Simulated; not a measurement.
Rock-salt BaO, treated with r²SCAN-D4 (plane waves, PAW).

Numerical settings: plane-wave cutoff 500 eV, 10×10×10 k mesh, gaussian smearing 0.02 eV, scalar-relativistic PAW data made under PBE.

Cell (relaxed at this level):

```cif
data_BaO
_chemical_formula_sum 'Ba1 O1'
_space_group_name_H-M_alt 'P 1'
_space_group_IT_number 1
_cell_length_a 3.91134
_cell_length_b 3.91134
_cell_length_c 3.91134
_cell_angle_alpha 60.000
_cell_angle_beta 60.000
_cell_angle_gamma 60.000
loop_
_space_group_symop_operation_xyz
  'x, y, z'
loop_
_atom_site_label
_atom_site_type_symbol
_atom_site_fract_x
_atom_site_fract_y
_atom_site_fract_z
_atom_site_occupancy
Ba1 Ba 0.00000 0.00000 0.00000 1
O1 O 0.50000 0.50000 0.50000 1
```

Task: Predict the band gap.

Result: 
* **band gap**: 2.35 eV (on the SCF k mesh)

Measured, for comparison: band gap 4.4 eV (temperature not stated, not corrected to a static lattice; as tabulated in Abedi et al. (2022), arXiv:2211.14644).

Spin–orbit coupling is not included.

Computed values are for the static lattice.
